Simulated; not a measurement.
**Al2P (quartet): one geometry, many settings at a displaced geometry (v1)**

What do other methods and options give for Al2P (quartet) at this geometry, and how long do they take?

The runs use an electronic-structure code, Gaussian basis; the settings change from run to run.

38 further runs of the same task are left out: 14 for a known fault of the program, 11 that didn't finish, 13 set aside as unsound or not needed.

**1. The geometry**

The geometry is a PBE0/def2-TZVP stationary point (not a proven minimum) with its atoms shifted at random (size 0.040 Å).

3 atoms, charge 0, spin multiplicity 4.

Atoms are counted from 1 here; the program's logs count them from 0.

Bond lengths: Al1–P2 2.240 Å, Al1–Al3 2.612 Å, P2–Al3 2.187 Å. Angles: P2–Al1–Al3 52.9°, Al1–P2–Al3 72.3°, Al1–Al3–P2 54.8°.

**2. BCCD(T) on UHF/def2-mTZVP**

File in.yaml:

```yaml
crystal:
  periodic: [false, false, false]
  atoms:
    - {symbol: Al, position_ang: [-0.014668, -0.673127, -1.311553]}
    - {symbol: P, position_ang: [-0.015501, 1.135131, 0.009994]}
    - {symbol: Al, position_ang: [0.032463, -0.629959, 1.300081]}
basis:
  gaussian: {orbitals: def2-mTZVP}
magnetization: {spin_polarized: true, initial_magnetization: 3}
correlation: {method: bccd_t, electrons: outside_noble_gas}
```

Started as:

```sh
dft run in.yaml --threads 1 --pin off --events-out ev --progress --plain --max-ram 2393MiB
```

Log, cut to the lines that bear on the results:

```text
Functional definition: HF
  name "HF"
  cite "Fock, Z. Phys. 61, 126 (1930) doi:10.1007/BF01340294"
  parent pbe
[...]
557 factors; integrals over basis functions are off by at most 1.0e-3 eV
[...]
mean field -22436.32918906 eV, -824.5198898077 hartree, gradient 5.1e-6 eV, S^2 3.787151; 23 other end points of the search recorded, 0 dependent functions left out
determinant -22436.32918906 eV, -824.5198898077 hartree, with singles and doubles -22441.83957512 eV, -824.7223927604 hartree
determinant -22435.49762817 eV, -824.4893305089 hartree, with singles and doubles -22440.86519135 eV, -824.6865848175 hartree
determinant -22435.45459281 eV, -824.4877489883 hartree, with singles and doubles -22440.89491595 eV, -824.6876771763 hartree
determinant -22434.89171131 eV, -824.4670634748 hartree, with singles and doubles -22440.26602326 eV, -824.6645657962 hartree
determinant -22434.77362731 eV, -824.4627239678 hartree, with singles and doubles -22439.91712664 eV, -824.6517440820 hartree
determinant -22434.64858397 eV, -824.4581287098 hartree, with singles and doubles -22440.24358465 eV, -824.6637411924 hartree
determinant -22434.52299322 eV, -824.4535133348 hartree, with singles and doubles -22439.98527827 eV, -824.6542486079 hartree
determinant -22434.45345754 eV, -824.4509579458 hartree, with singles and doubles -22440.08235482 eV, -824.6578161053 hartree
determinant -22434.34729050 eV, -824.4470563793 hartree, with singles and doubles -22439.84789978 eV, -824.6492000416 hartree
determinant -22433.50890256 eV, -824.4162461907 hartree, with singles and doubles -22438.91967483 eV, -824.6150884038 hartree
determinant -22433.46918606 eV, -824.4147866363 hartree, with singles and doubles -22438.80866784 eV, -824.6110089724 hartree
determinant -22433.35638843 eV, -824.4106413999 hartree, with singles and doubles -22438.61802303 eV, -824.6040029049 hartree
determinant -22433.28618877 eV, -824.4080616098 hartree, with singles and doubles -22439.20210908 eV, -824.6254676711 hartree
determinant -22433.16005061 eV, -824.4034261177 hartree, with singles and doubles -22438.35997086 eV, -824.5945196624 hartree
determinant -22432.87539155 eV, -824.3929650903 hartree, with singles and doubles -22437.91397472 eV, -824.5781296067 hartree
15 core orbitals not correlated: weight in the atoms' cores, before any rotation towards them, 1.000 or more for the frozen orbitals, at most 0.000 for the correlated occupied ones
reference -22436.32918906 eV, -824.5198898077 hartree; 7, 4 occupied and 44, 47 virtual orbitals, 557 factors
second order -4.87420496 eV of doubles, -0.00000000 eV of singles
cycle   1  -5.47455158 eV  change   -9.4e-2 eV  update   2.5e-2
[...]
cycle  11  -5.48944353 eV  change   -9.3e-7 eV  update   1.0e-5
perturbative correction -0.37936940 eV, -0.0139415682 hartree
Total energy: -22442.19800199 eV, -824.7355647049 hartree
```

Wall time 58 s (1 thread of AMD EPYC, shared host).

From the report: ⟨S²⟩ of the determinant 3.787 (pure quartet: 3.75); correlation -5.8688 eV; largest double amplitude 0.07.

**3. MP2 on ROHF/cc-pVDZ**

File in.yaml:

```yaml
crystal:
  periodic: [false, false, false]
  atoms:
    - {symbol: Al, position_ang: [-0.014668, -0.673127, -1.311553]}
    - {symbol: P, position_ang: [-0.015501, 1.135131, 0.009994]}
    - {symbol: Al, position_ang: [0.032463, -0.629959, 1.300081]}
basis:
  gaussian: {orbitals: cc-pVDZ}
magnetization: {spin_polarized: false, initial_magnetization: 3}
correlation: {method: mp2, electrons: valence}
```

Same command.

Log, cut to the lines that bear on the results:

```text
Functional definition: HF
  name "HF"
  cite "Fock, Z. Phys. 61, 126 (1930) doi:10.1007/BF01340294"
  parent pbe
[...]
556 factors; integrals over basis functions are off by at most 6.1e-4 eV
[...]
mean field -22436.30073956 eV, -824.5188443080 hartree, gradient 8.1e-6 eV, S^2 3.750000; 6 other end points of the search recorded, 0 dependent functions left out
[...]
15 core orbitals not correlated: weight in the atoms' cores, before any rotation towards them, 1.000 or more for the frozen orbitals, at most 0.000 for the correlated occupied ones
reference -22436.30073956 eV, -824.5188443080 hartree; 7, 4 occupied and 32, 35 virtual orbitals, 556 factors
second order -5.38167339 eV of doubles, -0.10106979 eV of singles
Total energy: -22441.78348274 eV, -824.7203314036 hartree
```

It took 9.5 s on 1 thread of AMD EPYC, shared host.

**4. MRCISD+Q(relaxed)(3,5)/6-31G**

Changes to in.yaml since step 3:

```diff
@@ -7,4 +7,4 @@
 basis:
-  gaussian: {orbitals: cc-pVDZ}
+  gaussian: {orbitals: 6-31G}
 magnetization: {spin_polarized: false, initial_magnetization: 3}
-correlation: {method: mp2, electrons: valence}
+correlation: {method: fic_mrcisd_q_relaxed, electrons: outside_noble_gas, active_space: {window: {electrons: 3, orbitals: 5}}}
```

The command is unchanged.

Log, cut to the lines that bear on the results:

```text
Functional definition: HF
  name "HF"
  cite "Fock, Z. Phys. 61, 126 (1930) doi:10.1007/BF01340294"
  parent pbe
[...]
416 factors; integrals over basis functions are off by at most 7.8e-5 eV
[...]
mean field -22433.46287266 eV, -824.4145546231 hartree, gradient 2.3e-6 eV, S^2 3.750000; 6 other end points of the search recorded, 0 dependent functions left out
reference -22433.46287266 eV, -824.4145546231 hartree; 22, 19 occupied and 17, 20 virtual orbitals, 416 factors
state -22433.50626335 eV, -824.4161492015 hartree
contracted CI cycle   1: correlation 0.00000000 eV, 0.0000000000 hartree, residual 1.02e1 eV
contracted CI cycle   2: correlation -2.95982163 eV, -0.1087714387 hartree, residual 2.22e0 eV
contracted CI cycle   3: correlation -3.16094657 eV, -0.1161626440 hartree, residual 7.50e-1 eV
contracted CI cycle   4: correlation -3.18379665 eV, -0.1170023689 hartree, residual 2.66e-1 eV
contracted CI cycle   5: correlation -3.18669676 eV, -0.1171089458 hartree, residual 9.30e-2 eV
contracted CI cycle   6: correlation -3.18704868 eV, -0.1171218788 hartree, residual 3.06e-2 eV
contracted CI cycle   7: correlation -3.18708766 eV, -0.1171233113 hartree, residual 1.13e-2 eV
contracted CI cycle   8: correlation -3.18709323 eV, -0.1171235158 hartree, residual 4.48e-3 eV
contracted CI cycle   9: correlation -3.18709413 eV, -0.1171235490 hartree, residual 1.91e-3 eV
contracted CI cycle  10: correlation -3.18709430 eV, -0.1171235551 hartree, residual 8.04e-4 eV
state -22433.50626335 eV, -824.4161492015 hartree; corrected -22437.10964964 eV, -824.5485712052 hartree
Total energy: -22437.10964964 eV, -824.5485712052 hartree
```

Wall time 12 s (1 thread of AMD EPYC, shared host).

From the report: 10 determinants; active occupations 1.00, 1.00, 1.00, 0.00, 0.00.

**5. BCCD(T)/def2-SVP**

File in.yaml:

```yaml
crystal:
  periodic: [false, false, false]
  atoms:
    - {symbol: Al, position_ang: [-0.014668, -0.673127, -1.311553]}
    - {symbol: P, position_ang: [-0.015501, 1.135131, 0.009994]}
    - {symbol: Al, position_ang: [0.032463, -0.629959, 1.300081]}
basis:
  gaussian: {orbitals: def2-SVP}
magnetization: {spin_polarized: false, initial_magnetization: 3}
hamiltonian: {xc: {name: PBE}}
correlation: {method: bccd_t, electrons: valence}
accuracy: high
output: {forces: true}
```

The command is unchanged.

Log, cut to the lines that bear on the results:

```text
Functional definition: PBE
  name "PBE"
  cite "Perdew, Burke & Ernzerhof, Phys. Rev. Lett. 77, 3865 (1996) doi:10.1103/PhysRevLett.77.3865"
  parent pbe
[...]
974 factors; integrals over basis functions are off by at most 3.8e-9 eV
[...]
mean field -22461.69613320 eV, -825.4521078106 hartree, gradient 2.8e-8 eV, S^2 3.750000; 9 other end points of the search recorded, 0 dependent functions left out
[...]
15 core orbitals not correlated: weight in the atoms' cores, before any rotation towards them, 1.000 or more for the frozen orbitals, at most 0.000 for the correlated occupied ones
reference -22428.29169157 eV, -824.2245172232 hartree; 7, 4 occupied and 32, 35 virtual orbitals, 974 factors
second order -5.76285452 eV of doubles, -0.35418906 eV of singles
cycle   1  -6.08017409 eV  change    3.2e-2 eV  update   1.0e-1
[...]
cycle  27  -6.34383709 eV  change   2.8e-10 eV  update  9.7e-10
perturbative correction -0.40520688 eV, -0.0148910782 hartree
[...]
Total energy: -22435.04073554 eV, -824.4725400143 hartree
Atom 0 at    -0.014668    -0.673127    -1.311553 Å, force    -0.002670    -0.364102    -0.421364 eV/Å
Atom 1 at    -0.015501     1.135131     0.009994 Å, force    -0.025741     1.302640    -0.423665 eV/Å
Atom 2 at     0.032463    -0.629959     1.300081 Å, force     0.028410    -0.938538     0.845029 eV/Å
Dipole moment:     0.003982    -0.300569    -0.009368 e Å
```

It took 85 s on 1 thread of AMD EPYC, shared host; peak memory 0.35 GiB.

From the report: correlation -6.7490 eV; largest double amplitude 0.08.

**6. NEVPT2(3,10)/cc-pVDZ**

File in.yaml:

```yaml
crystal:
  periodic: [false, false, false]
  atoms:
    - {symbol: Al, position_ang: [-0.014668, -0.673127, -1.311553]}
    - {symbol: P, position_ang: [-0.015501, 1.135131, 0.009994]}
    - {symbol: Al, position_ang: [0.032463, -0.629959, 1.300081]}
basis:
  gaussian: {orbitals: cc-pVDZ}
magnetization: {spin_polarized: false, initial_magnetization: 3}
correlation: {method: sc_nevpt2, electrons: valence, active_space: {window: {electrons: 3, orbitals: 10}, states: [{multiplicity: 4, weights: [1, 0.5]}]}}
```

The command is unchanged.

Log, cut to the lines that bear on the results:

```text
Functional definition: HF
  name "HF"
  cite "Fock, Z. Phys. 61, 126 (1930) doi:10.1007/BF01340294"
  parent pbe
[...]
1041 factors; integrals over basis functions are off by at most 1.6e-7 eV
[...]
mean field -22436.30081402 eV, -824.5188470443 hartree, gradient 8.2e-6 eV, S^2 3.750000; 6 other end points of the search recorded, 0 dependent functions left out
reference -22436.30081402 eV, -824.5188470443 hartree; 22, 19 occupied and 32, 35 virtual orbitals, 1041 factors
state -22436.45977323 eV, -824.5246886875 hartree
state -22434.68291105 eV, -824.4593902070 hartree
state -22436.45977323 eV, -824.5246886875 hartree; corrected -22441.69299761 eV, -824.7170061362 hartree
state -22434.68291105 eV, -824.4593902070 hartree; corrected -22439.91980046 eV, -824.6518423429 hartree
Total energy: -22441.10193189 eV, -824.6952848718 hartree
```

It took 52 s on 1 thread of AMD EPYC, shared host.

From the report: 56 determinants; active occupations (of the averaged states) 1.00, 0.99, 0.66, 0.33, 0.01, 0.01, 0.00, 0.00, 0.00, 0.00.

**7. The runs in one table**

Where basis and cores are those of an earlier UCCSDT(Q)/cc-pVDZ run (-22442.8477 eV), and the state is the same kind, the miss against it is given.

```csv
level,correlated,functions,energy (eV),from UCCSDT(Q) (meV),time
BCCD(T) on UHF/def2-mTZVP,outside noble gas,66,-22442.1980,,58 s
MP2 on ROHF/cc-pVDZ,valence,54,-22441.7835,1064.2,9.5 s
"MRCISD+Q(relaxed)(3,5)/6-31G",outside noble gas,39,-22437.1096,,12 s
BCCD(T)/def2-SVP (on PBE orbitals),valence,54,-22435.0407,,85 s
"NEVPT2(3,10)/cc-pVDZ (mean of several states)",valence,54,-22441.1019,,52 s
```

**8. Results**

| quantity | value |
| --- | --- |
| runs | 5 |
| quickest | MP2 on ROHF/cc-pVDZ, 9.5 s |
| slowest | BCCD(T)/def2-SVP (on PBE orbitals), 85 s |

**Reading.** Total energies in different bases, with other cores or another treatment of relativity can't be set against each other. BCCD(T)/def2-SVP (on PBE orbitals) took 9 times as long as MP2 on ROHF/cc-pVDZ; the jobs differ in more than the method.
